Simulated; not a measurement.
Diatomic O$_{2}$, multiplicity 3 (the spin of the measured ground state).

The constants come from a fifth-degree fit in 1/R (seven points, main isotopes). Runs in def2 and cc sets follow the lowest solution found near the PBE0 minimum.

Frozen-core correlation. CBS(a, b) extrapolates the correlation energy as X⁻³ and adds the Hartree–Fock energy of set b.

The values were computed with an electronic-structure code (Gaussian basis) for Hartree–Fock, density functionals and correlated methods. Each number belongs to the level named beside it.

Quantity: ω_e, from seven points a level.

Costs are ratios of core time to PBE/def2-TZVPP (roughly 5 s), for whole runs (searches for the state included, and forces where a run took them) on one shared machine, so rough; each error counts from the measured 1580.2 cm⁻¹ [Irikura, J. Phys. Chem. Ref. Data 36, 389 (2007)].

```json
[
 {"level": "PBE/def2-TZVPP", "basis functions": "62", "cost": "×1", "error (cm⁻¹)": "-24"},
 {"level": "B3LYP/def2-TZVPP", "basis functions": "62", "cost": "×1", "error (cm⁻¹)": "57"},
 {"level": "PBE0/def2-TZVPP", "basis functions": "62", "cost": "×1", "error (cm⁻¹)": "134"},
 {"level": "BHLYP/def2-TZVPP", "basis functions": "62", "cost": "×1", "error (cm⁻¹)": "219"},
 {"level": "r2SCAN/def2-TZVPP", "basis functions": "62", "cost": "×2", "error (cm⁻¹)": "44"},
 {"level": "wB97M-V/def2-TZVPP", "basis functions": "62", "cost": "×3", "error (cm⁻¹)": "124"},
 {"level": "CCSD(T)/def2-TZVPP", "basis functions": "62", "cost": "×4", "error (cm⁻¹)": "5"},
 {"level": "CCSD(T)/aug-cc-pVTZ", "basis functions": "92", "cost": "×8", "error (cm⁻¹)": "-6"},
 {"level": "CCSD(T)/def2-QZVPP", "basis functions": "114", "cost": "×20", "error (cm⁻¹)": "17"},
 {"level": "CCSD(T)/CBS(def2-TZVPP, def2-QZVPP)", "basis functions": "-", "cost": "×30", "error (cm⁻¹)": "26"},
 {"level": "CCSD(T)/aug-cc-pVQZ", "basis functions": "160", "cost": "×50", "error (cm⁻¹)": "15"},
 {"level": "CCSD(T)/CBS(aug-cc-pVTZ, aug-cc-pVQZ)", "basis functions": "-", "cost": "×60", "error (cm⁻¹)": "23"}
]
```

What the step from CCSD(T)/aug-cc-pVTZ to CCSD(T)/aug-cc-pVQZ costs and buys: 92 to 160 functions, cost ×6 (rough); the error goes from -6 to 15 cm⁻¹.

The program is an electronic-structure code.
